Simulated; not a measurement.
# BSiH₂ (quartet): inputs that go wrong at scale of all distances = 1.124

3 inputs are run for BSiH₂ (quartet) as typed; the log has to tell whether the result can be used and what must change.

The runs use an electronic-structure code, Gaussian basis; the settings change from run to run.

12 further runs of the same task are left out: 10 that didn't finish, 2 set aside as unsound or not needed.

### Step 1. What is computed

The geometry derives from a PBE0/def2-TZVP stationary point (not a proven minimum). All distances are scaled together.

4 atoms, charge 0, spin multiplicity 4.

Atoms are counted from 1 here; the program's logs count them from 0.

Bond lengths: B2–H3 1.339 Å, B2–H4 1.339 Å. Angles: H3–B2–H4 129.2°.

### Step 2. Input 1

The input, in.yaml:

```yaml
crystal:
  periodic: [false, false, false]
  atoms:
    - {symbol: Si, position_ang: [0.000000, 0.000000, 0.730562]}
    - {symbol: B, position_ang: [0.000000, 0.000000, -1.509349]}
    - {symbol: H, position_ang: [0.000000, -1.209372, -2.083770]}
    - {symbol: H, position_ang: [0.000000, 1.209372, -2.083770]}
basis:
  gaussian: {orbitals: cc-pVDZ}
magnetization: {spin_polarized: false, initial_magnetization: 3}
correlation: {method: sc_nevpt2, electrons: outside_noble_gas}
```

Launch:

```
$ dft run in.yaml --threads 1 --pin off --events-out ev --progress --plain --max-ram 2393MiB
```

The program printed:

```text
Error: this correlation method needs an active space: name one as the reference
```

Run time: 0.03 s. Hardware: 1 thread of Arm Neoverse V2, shared host.

What is wrong: The run was refused. This method needs an active space and has none. Cure: add an active_space block.

### Step 3. Input 2

The input, in.yaml:

```yaml
crystal:
  periodic: [false, false, false]
  atoms:
    - {symbol: Si, position_ang: [0.000000, 0.050000, -1.459349]}
    - {symbol: B, position_ang: [0.000000, 0.000000, -1.509349]}
    - {symbol: H, position_ang: [0.000000, -1.209372, -2.083770]}
    - {symbol: H, position_ang: [0.000000, 1.209372, -2.083770]}
basis:
  gaussian: {orbitals: STO-3G}
magnetization: {spin_polarized: false, initial_magnetization: 3}
correlation: {method: bccd, electrons: all}
```

Same command.

The program printed, cut to the lines that bear on the results:

```text
Functional definition: HF
  name "HF"
  cite "Fock, Z. Phys. 61, 126 (1930) doi:10.1007/BF01340294"
  parent pbe
[...]
178 factors; integrals over basis functions are off by at most 1.8e-5 eV
[...]
a density is far from that of the atoms, so the factors are made again for it
210 factors; integrals over basis functions are off by at most 4.6e-6 eV
[...]
mean field 1089.28768760 eV, 40.0305841736 hartree, gradient 3.0e-7 eV, S^2 3.750000; 1 other end points of the search recorded, 0 dependent functions left out
reference 1089.28768760 eV, 40.0305841736 hartree; 12, 9 occupied and 4, 7 virtual orbitals, 210 factors
second order -0.92242401 eV of doubles, -0.01866076 eV of singles
cycle   1  -1.04919076 eV  change   -1.1e-1 eV  update   1.8e-2
[...]
cycle   7  -1.08065894 eV  change   -1.1e-5 eV  update   1.6e-5
Total energy: 1088.20702866 eV, 39.9908706899 hartree
```

Wall time 0.33 s (1 thread of Arm Neoverse V2, shared host).

**Diagnosis.** The run converged, which proves nothing about the input. One atom lies on top of another. The shortest distance is 0.07 Å, against 1.34 Å in the geometry of step 1. Its energy belongs to another geometry. To mend it, restore its position.

### Step 4. Input 3

The input, in.yaml:

```yaml
crystal:
  periodic: [false, false, false]
  atoms:
    - {symbol: Si, position_ang: [0.000000, 0.000000, 0.730562]}
    - {symbol: B, position_ang: [0.000000, 0.000000, -1.509349]}
    - {symbol: H, position_ang: [0.000000, -1.209372, -2.083770]}
    - {symbol: H, position_ang: [0.000000, 1.209372, -2.083770]}
basis:
  gaussian: {orbitals: STO-3G}
magnetization: {spin_polarized: false, initial_magnetization: 4}
hamiltonian: {pseudopotentials: {relativity: scalar}}
correlation: {active_space: {window: {electrons: 3, orbitals: 4}, states: [{multiplicity: 4, weights: [1, 0.5, 1]}], root: 1}}
output: {forces: true}
```

Launched as before.

The program printed:

```text
Error: a molecule whose nuclei and cores have a total charge of 21 cannot have a net charge of 0 together with 4 unpaired electrons
```

Wall time 0.03 s (1 thread of Arm Neoverse V2, shared host).

**Diagnosis.** The run was refused. The number of unpaired electrons doesn't fit the electron count. Fix: make charge and initial_magnetization agree.

### Step 5. Summary

```csv
input,level,ended,cause,time
1,'sc_nevpt2'/cc-pVDZ,refused,this method needs an active space and has none,0.03 s
2,BCCD on ROHF/STO-3G,converged,one atom lies on top of another,0.33 s
3,"CASSCF(3,4)/STO-3G",refused,the number of unpaired electrons doesn't fit the electron count,0.03 s
```

2 refused, 1 converged. The input that converges on a wrong geometry or spin is the dangerous one: no error points at it, so geometry and ⟨S²⟩ have to be checked.
